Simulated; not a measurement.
# BH4+ (triplet): wB97M-V, B2PLYP over vertical spin and charge gaps, def2-QZVPP

How well do these functionals follow the top wave-function level for BH4+ (triplet) over vertical spin and charge gaps?

The runs use an electronic-structure code, Gaussian basis; def2-QZVPP, all electrons in the functionals, frozen cores in the correlation of double hybrids and RPA.

Plan: wB97M-V, B2PLYP, at charge 1, triplet; charge 0, doublet; charge 0, quartet; charge 1, singlet; charge 1, quintet.

2 further runs of the same task are left out: 2 set aside as unsound or not needed.

## 1. The system

The geometry is a PBE0/def2-TZVP stationary point (not a proven minimum).

5 atoms, charge 1, spin multiplicity 3.

Atoms are counted from 1 here; the program's logs count them from 0.

Bond lengths: B1–H2 1.256 Å, B1–H3 1.256 Å, B1–H4 1.256 Å, B1–H5 1.256 Å. Angles: H2–B1–H3 65.3°, H2–B1–H4 135.2°, H2–B1–H5 135.2°, H3–B1–H4 135.2°, H3–B1–H5 135.2°, H4–B1–H5 65.3°.

No dispersion term is added; wB97M-V holds VV10 nonlocal correlation.

The geometry shown and the zero of energy belong to the point charge 1, triplet. The yardstick, UCCSD(T), and other wave-function levels (R restricted, U unrestricted, valence and pair active spaces) come from earlier runs.

## 2. wB97M-V, charge 1, triplet

in.yaml

```yaml
crystal:
  periodic: [false, false, false]
  atoms:
    - {symbol: B, position_ang: [0.000000, 0.000000, 0.000000]}
    - {symbol: H, position_ang: [0.472475, 0.486295, 1.057304]}
    - {symbol: H, position_ang: [-0.485791, -0.470884, 1.058245]}
    - {symbol: H, position_ang: [-0.471913, 0.471402, -1.064277]}
    - {symbol: H, position_ang: [0.485229, -0.486813, -1.051272]}
basis:
  gaussian: {orbitals: "def2-QZVPP.json"}
total_charge: 1
magnetization: {spin_polarized: true, initial_magnetization: 2}
hamiltonian: {xc: {name: wB97M-V}}
output: {orbitals: {seedname: orbitals}}
```

Launch:

```sh
dft run in.yaml --threads 1 --pin off --events-out ev --progress --plain --max-ram 2393MiB
```

The program printed:

```text
Functional definition: wB97M-V
  name "wB97M-V"
  cite "Mardirossian & Head-Gordon, J. Chem. Phys. 144, 214110 (2016) doi:10.1063/1.4952647"
  cite "Becke, J. Chem. Phys. 107, 8554 (1997) doi:10.1063/1.475007"
  cite "Vydrov & Van Voorhis, J. Chem. Phys. 133, 244103 (2010) doi:10.1063/1.3521275"
  # Of w^i u^j: cxij and so on, Table III.
  parameter omega = 0.3/bohr
  parameter cx = 0.15
  parameter cx01 = 1.007
  parameter cx10 = 0.259
  parameter css00 = 0.443
  parameter css04 = -1.437
  parameter css10 = -4.535
  parameter css20 = -3.390
  parameter css43 = 4.278
  parameter cos00 = 1.000
  parameter cos10 = 1.358
  parameter cos20 = 2.924
  parameter cos21 = -8.812
  parameter cos60 = -1.390
  parameter cos61 = 9.142
  parameter b = 6.0
  parameter c = 0.01
  gx(w, u) = 1 - cx + cx01*u + cx10*w
  gss(w, u) = css00 + css04*u^4 + css10*w + css20*w^2 + css43*w^4*u^3
  gos(w, u) = cos00 + cos10*w + (cos20 + cos21*u)*w^2 + (cos60 + cos61*u)*w^6
  exchange = spin_sum(e_x_unif_sr(omega)*gx(b97_w, b97_u_x)) + cx*exact_x_sr(omega) + exact_x_lr(omega)
  correlation = spin_sum(e_c_pw_mod_same_spin*gss(b97_w, b97_u_same))
      + integral(e_c_pw_mod_opposite_spin*gos(b97_w_opposite, b97_u_opposite)) + vv10(b, c)
457 factors; their error is unknown
166 factors; integrals over basis functions are off by at most 1.8e-5 eV
mean field evaluation 1: about -725.2000 eV, gradient 1.3e1 eV
mean field evaluation 2: about -726.1018 eV, gradient 4.3e0 eV
mean field evaluation 4: about -726.1969 eV, gradient 6.3e-2 eV
mean field evaluation 8: about -726.1996 eV, gradient 1.4e-3 eV
mean field -726.19958213 eV, -26.6873424075 hartree, gradient 7.8e-5 eV, S^2 2.001648; 0 other end points of the search recorded, 0 dependent functions left out
reference -726.19962440 eV, -26.6873439608 hartree; 5, 3 occupied and 172, 174 virtual orbitals, 457 factors
Total energy: -726.19962440 eV, -26.6873439608 hartree
```

It took 7.5 s on 1 thread of Arm Neoverse V1, shared host; peak memory 0.29 GiB.

From the report: ⟨S²⟩ of the determinant 2.002 (pure triplet: 2.00).

## 3. wB97M-V, charge 0, doublet

in.yaml, as its differences from that of step 2:

```diff
@@ -10,4 +10,3 @@
   gaussian: {orbitals: "def2-QZVPP.json"}
-total_charge: 1
-magnetization: {spin_polarized: true, initial_magnetization: 2}
+magnetization: {spin_polarized: true, initial_magnetization: 1}
 hamiltonian: {xc: {name: wB97M-V}}
```

The command is unchanged.

The program printed:

```text
Functional definition: wB97M-V
  name "wB97M-V"
  cite "Mardirossian & Head-Gordon, J. Chem. Phys. 144, 214110 (2016) doi:10.1063/1.4952647"
  cite "Becke, J. Chem. Phys. 107, 8554 (1997) doi:10.1063/1.475007"
  cite "Vydrov & Van Voorhis, J. Chem. Phys. 133, 244103 (2010) doi:10.1063/1.3521275"
  # Of w^i u^j: cxij and so on, Table III.
  parameter omega = 0.3/bohr
  parameter cx = 0.15
  parameter cx01 = 1.007
  parameter cx10 = 0.259
  parameter css00 = 0.443
  parameter css04 = -1.437
  parameter css10 = -4.535
  parameter css20 = -3.390
  parameter css43 = 4.278
  parameter cos00 = 1.000
  parameter cos10 = 1.358
  parameter cos20 = 2.924
  parameter cos21 = -8.812
  parameter cos60 = -1.390
  parameter cos61 = 9.142
  parameter b = 6.0
  parameter c = 0.01
  gx(w, u) = 1 - cx + cx01*u + cx10*w
  gss(w, u) = css00 + css04*u^4 + css10*w + css20*w^2 + css43*w^4*u^3
  gos(w, u) = cos00 + cos10*w + (cos20 + cos21*u)*w^2 + (cos60 + cos61*u)*w^6
  exchange = spin_sum(e_x_unif_sr(omega)*gx(b97_w, b97_u_x)) + cx*exact_x_sr(omega) + exact_x_lr(omega)
  correlation = spin_sum(e_c_pw_mod_same_spin*gss(b97_w, b97_u_same))
      + integral(e_c_pw_mod_opposite_spin*gos(b97_w_opposite, b97_u_opposite)) + vv10(b, c)
457 factors; their error is unknown
166 factors; integrals over basis functions are off by at most 1.8e-5 eV
mean field evaluation 1: about -734.8022 eV, gradient 1.2e1 eV
mean field evaluation 2: about -735.6495 eV, gradient 4.8e0 eV
mean field evaluation 4: about -735.7853 eV, gradient 2.1e-1 eV
mean field evaluation 8: about -735.7884 eV, gradient 3.3e-2 eV
mean field evaluation 16: about -735.7884 eV, gradient 1.5e-5 eV
mean field evaluation 32: about -735.8045 eV, gradient 1.3e-5 eV
mean field -735.80449494 eV, -27.0403164429 hartree, gradient 7.7e-6 eV, S^2 0.754222; 4 other end points of the search recorded, 0 dependent functions left out
reference -735.80454708 eV, -27.0403183588 hartree; 5, 4 occupied and 172, 173 virtual orbitals, 457 factors
Total energy: -735.80454708 eV, -27.0403183588 hartree
```

Run time: 39 s. Hardware: 1 thread of Arm Neoverse V1, shared host; peak memory 0.41 GiB.

From the report: ⟨S²⟩ of the determinant 0.754 (pure doublet: 0.75).

From charge 1, triplet: -221.5 kcal/mol.

## 4. wB97M-V, charge 0, quartet

in.yaml, as its differences from that of step 3:

```diff
@@ -10,3 +10,3 @@
   gaussian: {orbitals: "def2-QZVPP.json"}
-magnetization: {spin_polarized: true, initial_magnetization: 1}
+magnetization: {spin_polarized: true, initial_magnetization: 3}
 hamiltonian: {xc: {name: wB97M-V}}
```

The command is unchanged.

The program printed:

```text
Functional definition: wB97M-V
  name "wB97M-V"
  cite "Mardirossian & Head-Gordon, J. Chem. Phys. 144, 214110 (2016) doi:10.1063/1.4952647"
  cite "Becke, J. Chem. Phys. 107, 8554 (1997) doi:10.1063/1.475007"
  cite "Vydrov & Van Voorhis, J. Chem. Phys. 133, 244103 (2010) doi:10.1063/1.3521275"
  # Of w^i u^j: cxij and so on, Table III.
  parameter omega = 0.3/bohr
  parameter cx = 0.15
  parameter cx01 = 1.007
  parameter cx10 = 0.259
  parameter css00 = 0.443
  parameter css04 = -1.437
  parameter css10 = -4.535
  parameter css20 = -3.390
  parameter css43 = 4.278
  parameter cos00 = 1.000
  parameter cos10 = 1.358
  parameter cos20 = 2.924
  parameter cos21 = -8.812
  parameter cos60 = -1.390
  parameter cos61 = 9.142
  parameter b = 6.0
  parameter c = 0.01
  gx(w, u) = 1 - cx + cx01*u + cx10*w
  gss(w, u) = css00 + css04*u^4 + css10*w + css20*w^2 + css43*w^4*u^3
  gos(w, u) = cos00 + cos10*w + (cos20 + cos21*u)*w^2 + (cos60 + cos61*u)*w^6
  exchange = spin_sum(e_x_unif_sr(omega)*gx(b97_w, b97_u_x)) + cx*exact_x_sr(omega) + exact_x_lr(omega)
  correlation = spin_sum(e_c_pw_mod_same_spin*gss(b97_w, b97_u_same))
      + integral(e_c_pw_mod_opposite_spin*gos(b97_w_opposite, b97_u_opposite)) + vv10(b, c)
457 factors; their error is unknown
166 factors; integrals over basis functions are off by at most 1.8e-5 eV
mean field evaluation 1: about -729.0588 eV, gradient 9.0e0 eV
mean field evaluation 2: about -729.6173 eV, gradient 2.9e0 eV
mean field evaluation 4: about -729.6963 eV, gradient 2.1e-1 eV
mean field evaluation 8: about -729.6983 eV, gradient 3.3e-2 eV
mean field evaluation 16: about -729.6984 eV, gradient 6.1e-5 eV
mean field evaluation 32: about -729.5764 eV, gradient 1.9e0 eV
mean field -729.69839648 eV, -26.8159214635 hartree, gradient 1.4e-5 eV, S^2 3.751907; 4 other end points of the search recorded, 0 dependent functions left out
reference -729.69843637 eV, -26.8159229291 hartree; 6, 3 occupied and 171, 174 virtual orbitals, 457 factors
Total energy: -729.69843637 eV, -26.8159229291 hartree
```

Wall time 24 s (1 thread of Arm Neoverse V1, shared host); peak memory 0.36 GiB.

From the report: ⟨S²⟩ of the determinant 3.752 (pure quartet: 3.75).

From charge 1, triplet: -80.7 kcal/mol.

## 5. wB97M-V, charge 1, singlet

in.yaml, as its differences from that of step 4:

```diff
@@ -10,3 +10,4 @@
   gaussian: {orbitals: "def2-QZVPP.json"}
-magnetization: {spin_polarized: true, initial_magnetization: 3}
+total_charge: 1
+magnetization: {spin_polarized: true, initial_magnetization: 0}
 hamiltonian: {xc: {name: wB97M-V}}
```

Same command.

The program printed:

```text
Functional definition: wB97M-V
  name "wB97M-V"
  cite "Mardirossian & Head-Gordon, J. Chem. Phys. 144, 214110 (2016) doi:10.1063/1.4952647"
  cite "Becke, J. Chem. Phys. 107, 8554 (1997) doi:10.1063/1.475007"
  cite "Vydrov & Van Voorhis, J. Chem. Phys. 133, 244103 (2010) doi:10.1063/1.3521275"
  # Of w^i u^j: cxij and so on, Table III.
  parameter omega = 0.3/bohr
  parameter cx = 0.15
  parameter cx01 = 1.007
  parameter cx10 = 0.259
  parameter css00 = 0.443
  parameter css04 = -1.437
  parameter css10 = -4.535
  parameter css20 = -3.390
  parameter css43 = 4.278
  parameter cos00 = 1.000
  parameter cos10 = 1.358
  parameter cos20 = 2.924
  parameter cos21 = -8.812
  parameter cos60 = -1.390
  parameter cos61 = 9.142
  parameter b = 6.0
  parameter c = 0.01
  gx(w, u) = 1 - cx + cx01*u + cx10*w
  gss(w, u) = css00 + css04*u^4 + css10*w + css20*w^2 + css43*w^4*u^3
  gos(w, u) = cos00 + cos10*w + (cos20 + cos21*u)*w^2 + (cos60 + cos61*u)*w^6
  exchange = spin_sum(e_x_unif_sr(omega)*gx(b97_w, b97_u_x)) + cx*exact_x_sr(omega) + exact_x_lr(omega)
  correlation = spin_sum(e_c_pw_mod_same_spin*gss(b97_w, b97_u_same))
      + integral(e_c_pw_mod_opposite_spin*gos(b97_w_opposite, b97_u_opposite)) + vv10(b, c)
457 factors; their error is unknown
166 factors; integrals over basis functions are off by at most 1.8e-5 eV
mean field evaluation 1: about -722.4292 eV, gradient 1.6e1 eV
mean field evaluation 2: about -723.8701 eV, gradient 4.2e0 eV
mean field evaluation 4: about -723.9599 eV, gradient 1.5e-1 eV
mean field evaluation 8: about -723.9613 eV, gradient 1.5e-2 eV
mean field evaluation 16: about -724.8976 eV, gradient 1.9e0 eV
mean field evaluation 32: about -723.9613 eV, gradient 1.3e-1 eV
mean field -725.92245811 eV, -26.6771582875 hartree, gradient 2.5e-5 eV, S^2 1.003945; 4 other end points of the search recorded, 0 dependent functions left out
reference -725.92250033 eV, -26.6771598392 hartree; 4, 4 occupied and 173, 173 virtual orbitals, 457 factors
Total energy: -725.92250033 eV, -26.6771598392 hartree
```

It took 30 s on 1 thread of Arm Neoverse V1, shared host; peak memory 0.4 GiB.

From the report: ⟨S²⟩ of the determinant 1.004 (pure singlet: 0.00). The determinant is far from a pure spin state, so its energy mixes those of several spin states (harmless only where they are near-degenerate, as at dissociation).

From charge 1, triplet: +6.4 kcal/mol.

## 6. wB97M-V, charge 1, quintet

in.yaml, as its differences from that of step 5:

```diff
@@ -11,3 +11,3 @@
 total_charge: 1
-magnetization: {spin_polarized: true, initial_magnetization: 0}
+magnetization: {spin_polarized: true, initial_magnetization: 4}
 hamiltonian: {xc: {name: wB97M-V}}
```

The command is unchanged.

The program printed:

```text
Functional definition: wB97M-V
  name "wB97M-V"
  cite "Mardirossian & Head-Gordon, J. Chem. Phys. 144, 214110 (2016) doi:10.1063/1.4952647"
  cite "Becke, J. Chem. Phys. 107, 8554 (1997) doi:10.1063/1.475007"
  cite "Vydrov & Van Voorhis, J. Chem. Phys. 133, 244103 (2010) doi:10.1063/1.3521275"
  # Of w^i u^j: cxij and so on, Table III.
  parameter omega = 0.3/bohr
  parameter cx = 0.15
  parameter cx01 = 1.007
  parameter cx10 = 0.259
  parameter css00 = 0.443
  parameter css04 = -1.437
  parameter css10 = -4.535
  parameter css20 = -3.390
  parameter css43 = 4.278
  parameter cos00 = 1.000
  parameter cos10 = 1.358
  parameter cos20 = 2.924
  parameter cos21 = -8.812
  parameter cos60 = -1.390
  parameter cos61 = 9.142
  parameter b = 6.0
  parameter c = 0.01
  gx(w, u) = 1 - cx + cx01*u + cx10*w
  gss(w, u) = css00 + css04*u^4 + css10*w + css20*w^2 + css43*w^4*u^3
  gos(w, u) = cos00 + cos10*w + (cos20 + cos21*u)*w^2 + (cos60 + cos61*u)*w^6
  exchange = spin_sum(e_x_unif_sr(omega)*gx(b97_w, b97_u_x)) + cx*exact_x_sr(omega) + exact_x_lr(omega)
  correlation = spin_sum(e_c_pw_mod_same_spin*gss(b97_w, b97_u_same))
      + integral(e_c_pw_mod_opposite_spin*gos(b97_w_opposite, b97_u_opposite)) + vv10(b, c)
457 factors; their error is unknown
166 factors; integrals over basis functions are off by at most 1.8e-5 eV
mean field evaluation 1: about -712.6144 eV, gradient 1.2e1 eV
mean field evaluation 2: about -713.5056 eV, gradient 3.5e0 eV
mean field evaluation 4: about -713.5785 eV, gradient 2.3e-1 eV
mean field evaluation 8: about -713.5787 eV, gradient 3.2e-2 eV
mean field evaluation 16: about -713.5788 eV, gradient 7.4e-5 eV
mean field evaluation 32: about -712.6966 eV, gradient 5.9e0 eV
mean field -713.57877988 eV, -26.2235364796 hartree, gradient 1.7e-5 eV, S^2 6.001663; 4 other end points of the search recorded, 0 dependent functions left out
reference -713.57882323 eV, -26.2235380725 hartree; 6, 2 occupied and 171, 175 virtual orbitals, 457 factors
Total energy: -713.57882323 eV, -26.2235380725 hartree
```

Run time: 25 s. Hardware: 1 thread of Arm Neoverse V1, shared host; peak memory 0.36 GiB.

From the report: ⟨S²⟩ of the determinant 6.002 (pure quintet: 6.00).

From charge 1, triplet: +291.0 kcal/mol.

[end of part 1 of 2]
